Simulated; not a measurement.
# AlH4 (doublet): one geometry, many settings at distance Al1–H4 along a hydrogen transfer = 1.893 Å

Aim: run AlH4 (doublet) at one geometry under a spread of methods and options, and see what each costs and gives.

Program: an electronic-structure code, Gaussian basis. Level of theory: the settings change from run to run. These are calculated values, not measurements.

10 further runs of the same task are left out: 1 for a mislabelled method, 7 that didn't finish, 2 set aside as unsound or not needed.

**1. What is computed**

The geometry derives from fragments relaxed apart (PBE0/def2-TZVP) and kept rigid, so it is no stationary point. A hydrogen atom is moved between rigid fragments.

5 atoms, charge 0, spin multiplicity 2.

Atoms are counted from 1 here; the program's logs count them from 0.

Bond lengths: Al1–H2 1.586 Å, Al1–H3 1.586 Å, Al1–H4 1.893 Å, H4–H5 0.745 Å. Angles: H2–Al1–H3 120.0°, H2–Al1–H4 120.0°, H3–Al1–H4 120.0°, Al1–H4–H5 180.0°.

**2. HF/6-31G**

in.yaml reads:

```yaml
crystal:
  periodic: [false, false, false]
  atoms:
    - {symbol: Al, position_ang: [-0.095718, 0.000000, 0.000000]}
    - {symbol: H, position_ang: [-0.888642, 1.373384, 0.000000]}
    - {symbol: H, position_ang: [-0.888642, -1.373384, 0.000000]}
    - {symbol: H, position_ang: [1.797282, 0.000000, 0.000000]}
    - {symbol: H, position_ang: [2.542282, 0.000000, 0.000000]}
basis:
  gaussian: {orbitals: 6-31G, point_charges: [{charge: -1.00, position_ang: [6.627, 0.031, -0.719]}]}
magnetization: {spin_polarized: false, initial_magnetization: 1}
hamiltonian: {xc: hf}
output: {orbitals: {seedname: orbitals}}
```

Run with:

```sh
dft run in.yaml --threads 1 --pin off --events-out ev --progress --plain --max-ram 2393MiB
```

Log:

```text
Functional definition: HF
  name "HF"
  cite "Fock, Z. Phys. 61, 126 (1930) doi:10.1007/BF01340294"
  parent pbe
  exchange = exact_x
  correlation = 0
266 factors; integrals over basis functions are off by at most 9.1e-4 eV
mean field evaluation 1: about -6641.1819 eV, gradient 6.9e0 eV
mean field evaluation 2: about -6641.1834 eV, gradient 6.9e0 eV
mean field evaluation 4: about -6641.6792 eV, gradient 2.9e-1 eV
mean field evaluation 8: about -6641.6810 eV, gradient 3.0e-3 eV
mean field evaluation 16: about -6618.3225 eV, gradient 2.9e1 eV
mean field evaluation 32: about -6641.5361 eV, gradient 6.3e-1 eV
mean field -6641.68100760 eV, -244.0772751361 hartree, gradient 1.6e-5 eV, S^2 0.750000; 2 other end points of the search recorded, 0 dependent functions left out
reference -6641.68100760 eV, -244.0772751361 hartree; 9, 8 occupied and 12, 13 virtual orbitals, 266 factors
Total energy: -6641.68100760 eV, -244.0772751361 hartree
```

It took 0.15 s on 1 thread of Arm Neoverse V1, shared host.

**3. CASSCF(5,3)/6-31G**

Edit in.yaml of step 2 so:

```diff
@@ -9,5 +9,6 @@
 basis:
-  gaussian: {orbitals: 6-31G, point_charges: [{charge: -1.00, position_ang: [6.627, 0.031, -0.719]}]}
+  gaussian: {orbitals: 6-31G}
 magnetization: {spin_polarized: false, initial_magnetization: 1}
-hamiltonian: {xc: hf}
-output: {orbitals: {seedname: orbitals}}
+correlation: {active_space: {window: {electrons: 5, orbitals: 3}}}
+accuracy: high
+scf: {lower_state_search: off}
```

Same command.

Log:

```text
Functional definition: HF
  name "HF"
  cite "Fock, Z. Phys. 61, 126 (1930) doi:10.1007/BF01340294"
  parent pbe
  exchange = exact_x
  correlation = 0
these checks for a lower state are left out or cut short: stability, starts, cluster_reference, orbital_swaps, neighbouring_geometries, increment
468 factors; integrals over basis functions are off by at most 4.2e-9 eV
mean field evaluation 1: about -6641.1268 eV, gradient 6.8e0 eV
mean field evaluation 2: about -6641.1289 eV, gradient 6.8e0 eV
mean field evaluation 4: about -6641.6087 eV, gradient 2.9e-1 eV
mean field evaluation 8: about -6641.6101 eV, gradient 1.8e-3 eV
mean field -6641.61006143 eV, -244.0746679125 hartree, gradient 1.1e-8 eV, S^2 0.750000; 0 other end points of the search recorded, 0 dependent functions left out
reference -6641.61006143 eV, -244.0746679125 hartree; 9, 8 occupied and 12, 13 virtual orbitals, 468 factors
state -6641.61006143 eV, -244.0746679125 hartree
Total energy: -6641.61006143 eV, -244.0746679125 hartree
Checks for a lower state left out: stability, starts, cluster_reference, orbital_swaps, neighbouring_geometries, increment
```

Run time: 0.18 s. Hardware: 1 thread of Arm Neoverse V1, shared host.

From the report: 3 determinants; active occupations 2.00, 2.00, 1.00. With so small a space the active step adds no correlation: the energy is the mean field's.

**4. CCSD on UHF/def2-SVPD**

Edit in.yaml of step 3 so:

```diff
@@ -9,6 +9,6 @@
 basis:
-  gaussian: {orbitals: 6-31G}
-magnetization: {spin_polarized: false, initial_magnetization: 1}
-correlation: {active_space: {window: {electrons: 5, orbitals: 3}}}
-accuracy: high
-scf: {lower_state_search: off}
+  gaussian: {orbitals: def2-SVPD}
+magnetization: {spin_polarized: true, initial_magnetization: 1}
+hamiltonian: {pseudopotentials: {relativity: none}}
+correlation: {method: ccsd, electrons: outside_noble_gas, diis_vectors: 2}
+scf: {lower_state_search: full}
```

Same command.

Log:

```text
Functional definition: HF
  name "HF"
  cite "Fock, Z. Phys. 61, 126 (1930) doi:10.1007/BF01340294"
  parent pbe
  exchange = exact_x
  correlation = 0
528 factors; integrals over basis functions are off by at most 1.2e-3 eV
mean field evaluation 1: about -6639.9910 eV, gradient 7.0e0 eV
mean field evaluation 2: about -6639.9928 eV, gradient 7.0e0 eV
mean field evaluation 4: about -6640.6763 eV, gradient 6.5e-1 eV
mean field evaluation 8: about -6640.6865 eV, gradient 3.2e-3 eV
mean field evaluation 16: about -6639.2730 eV, gradient 5.5e0 eV
mean field evaluation 32: about -6640.6790 eV, gradient 4.0e-1 eV
mean field evaluation 64: about -6640.6865 eV, gradient 3.0e-6 eV
mean field evaluation 96: about -6639.7265 eV, gradient 8.1e-1 eV
mean field -6640.68647454 eV, -244.0407267202 hartree, gradient 2.0e-6 eV, S^2 0.762461; 8 other end points of the search recorded, 0 dependent functions left out
determinant -6640.68647454 eV, -244.0407267202 hartree, with singles and doubles -6644.01996154 eV, -244.1632301080 hartree
determinant -6639.75463396 eV, -244.0064822106 hartree, with singles and doubles -6643.21168754 eV, -244.1335265866 hartree
5 core orbitals not correlated: weight in the atoms' cores, before any rotation towards them, 1.000 or more for the frozen orbitals, at most 0.000 for the correlated occupied ones
reference -6640.68647454 eV, -244.0407267202 hartree; 4, 3 occupied and 47, 48 virtual orbitals, 528 factors
second order -2.51565485 eV of doubles, -0.00000000 eV of singles
cycle   1  -3.29190660 eV  change   -1.7e-1 eV  update   1.8e-2
cycle   2  -3.29538635 eV  change   -3.5e-3 eV  update   5.9e-3
cycle   3  -3.29915665 eV  change   -3.8e-3 eV  update   2.0e-3
cycle   4  -3.30008252 eV  change   -9.3e-4 eV  update   6.1e-4
cycle   5  -3.30033020 eV  change   -2.5e-4 eV  update   2.6e-4
cycle   6  -3.30042407 eV  change   -9.4e-5 eV  update   1.1e-4
cycle   7  -3.30043818 eV  change   -1.4e-5 eV  update   5.1e-5
cycle   8  -3.30043505 eV  change    3.1e-6 eV  update   2.4e-5
cycle   9  -3.30042826 eV  change    6.8e-6 eV  update   1.0e-5
cycle  10  -3.30042446 eV  change    3.8e-6 eV  update   5.0e-6
Total energy: -6643.98689900 eV, -244.1620150820 hartree
```

It took 1.9 s on 1 thread of Arm Neoverse V1, shared host.

From the report: ⟨S²⟩ of the determinant 0.762 (pure doublet: 0.75); correlation -3.3004 eV; T1 0.014; largest double amplitude 0.03.

**5. CCSDT(Q) on ROHF/def2-SVP**

in.yaml reads:

```yaml
crystal:
  periodic: [false, false, false]
  atoms:
    - {symbol: Al, position_ang: [-0.095718, 0.000000, 0.000000]}
    - {symbol: H, position_ang: [-0.888642, 1.373384, 0.000000]}
    - {symbol: H, position_ang: [-0.888642, -1.373384, 0.000000]}
    - {symbol: H, position_ang: [1.797282, 0.000000, 0.000000]}
    - {symbol: H, position_ang: [2.542282, 0.000000, 0.000000]}
basis:
  gaussian: {orbitals: def2-SVP}
magnetization: {spin_polarized: false, initial_magnetization: 1}
correlation: {method: ccsdt_q, electrons: outside_noble_gas, diis_vectors: 2}
output: {forces: true}
```

Same command.

Log:

```text
Functional definition: HF
  name "HF"
  cite "Fock, Z. Phys. 61, 126 (1930) doi:10.1007/BF01340294"
  parent pbe
  exchange = exact_x
  correlation = 0
607 factors; integrals over basis functions are off by at most 2.1e-7 eV
mean field evaluation 1: about -6639.9353 eV, gradient 8.1e0 eV
mean field evaluation 2: about -6639.9372 eV, gradient 8.1e0 eV
mean field evaluation 4: about -6640.5137 eV, gradient 3.5e-1 eV
mean field evaluation 8: about -6640.5154 eV, gradient 1.2e-5 eV
mean field evaluation 16: about -6640.5152 eV, gradient 9.9e-2 eV
mean field evaluation 32: about -6640.5117 eV, gradient 2.8e-1 eV
mean field evaluation 64: about -6639.5544 eV, gradient 9.5e-7 eV
mean field -6640.51536195 eV, -244.0344384486 hartree, gradient 1.4e-6 eV, S^2 0.750000; 6 other end points of the search recorded, 0 dependent functions left out
mean field evaluation 96: about -6639.7361 eV, gradient 6.1e-1 eV
determinant -6640.51536195 eV, -244.0344384486 hartree, with singles and doubles -6643.69162686 eV, -244.1511640310 hartree
determinant -6639.55435919 eV, -243.9991222487 hartree, with singles and doubles -6642.85577529 eV, -244.1204470525 hartree
5 core orbitals not correlated: weight in the atoms' cores, before any rotation towards them, 1.000 or more for the frozen orbitals, at most 0.000 for the correlated occupied ones
reference -6640.51536195 eV, -244.0344384486 hartree; 4, 3 occupied and 29, 30 virtual orbitals, 607 factors
second order -2.40053630 eV of doubles, -0.04323357 eV of singles
cycle   1  -2.96497421 eV  change   -5.2e-1 eV  update   5.7e-2
cycle   2  -3.21483071 eV  change   -2.5e-1 eV  update   2.4e-2
cycle   3  -3.22931931 eV  change   -1.4e-2 eV  update   8.5e-3
cycle   4  -3.23491403 eV  change   -5.6e-3 eV  update   3.6e-3
cycle   5  -3.23447344 eV  change    4.4e-4 eV  update   1.4e-3
cycle   6  -3.23383448 eV  change    6.4e-4 eV  update   7.7e-4
cycle   7  -3.23323478 eV  change    6.0e-4 eV  update   4.3e-4
cycle   8  -3.23306965 eV  change    1.7e-4 eV  update   2.0e-4
cycle   9  -3.23296757 eV  change    1.0e-4 eV  update   1.1e-4
cycle  10  -3.23290594 eV  change    6.2e-5 eV  update   6.1e-5
cycle  11  -3.23287984 eV  change    2.6e-5 eV  update   3.4e-5
cycle  12  -3.23285936 eV  change    2.0e-5 eV  update   2.2e-5
cycle  13  -3.23284817 eV  change    1.1e-5 eV  update   1.3e-5
cycle  14  -3.23284634 eV  change    1.8e-6 eV  update   7.2e-6
cycle  15  -3.23284614 eV  change    2.0e-7 eV  update   4.5e-6
cycle  16  -3.23284714 eV  change   -1.0e-6 eV  update   2.5e-6
cycle  17  -3.23284819 eV  change   -1.0e-6 eV  update   1.5e-6
cycle  18  -3.23284911 eV  change   -9.2e-7 eV  update   9.1e-7
cycle  19  -3.23284955 eV  change   -4.4e-7 eV  update   5.1e-7
cycle  20  -3.23284979 eV  change   -2.4e-7 eV  update   3.2e-7
perturbative correction -0.00072815 eV, -0.0000267589 hartree
the calculation of the forces begins
Total energy: -6643.74893988 eV, -244.1532702459 hartree
Atom 0 at    -0.095718     0.000000     0.000000 Å, force    -1.318441     0.000000     0.000000 eV/Å
Atom 1 at    -0.888642     1.373384     0.000000 Å, force    -0.197177     0.117144    -0.000000 eV/Å
Atom 2 at    -0.888642    -1.373384     0.000000 Å, force    -0.197177    -0.117144    -0.000000 eV/Å
Atom 3 at     1.797282     0.000000     0.000000 Å, force    -0.872062     0.000000    -0.000000 eV/Å
Atom 4 at     2.542282     0.000000     0.000000 Å, force     2.584857    -0.000000     0.000000 eV/Å
Dipole moment:     0.152088    -0.000000    -0.000000 e Å
```

Run time: 45 s. Hardware: 1 thread of Arm Neoverse V1, shared host; peak memory 0.66 GiB.

From the report: correlation -3.2336 eV; T1 0.019; largest double amplitude 0.04.

**6. All runs side by side**

Where basis and cores are those of an earlier FCI/6-31G run (-6643.6010 eV), and the state is the same kind, the miss against it is given.

| level | correlated | functions | energy (eV) | from FCI (meV) | time |
| --- | --- | --- | --- | --- | --- |
| HF/6-31G (beside a point charge) |  | 21 | -6641.6810 |  | 0.15 s |
| CASSCF(5,3)/6-31G |  | 21 | -6641.6101 | 1990.9 | 0.18 s |
| CCSD on UHF/def2-SVPD | outside noble gas | 56 | -6643.9869 |  | 1.9 s |
| CCSDT(Q) on ROHF/def2-SVP | outside noble gas | 38 | -6643.7489 |  | 45 s |

**7. Outcome**

| quantity | value |
| --- | --- |
| runs | 4 |
| quickest | HF/6-31G (beside a point charge), 0.15 s |
| slowest | CCSDT(Q) on ROHF/def2-SVP, 45 s |

In words: Total energies in different bases, with other cores or another treatment of relativity can't be set against each other. CCSDT(Q) on ROHF/def2-SVP took 297 times as long as HF/6-31G (beside a point charge); the jobs differ in more than the method. Hartree-Fock, CASSCF and CASCI lack dynamic correlation by design.
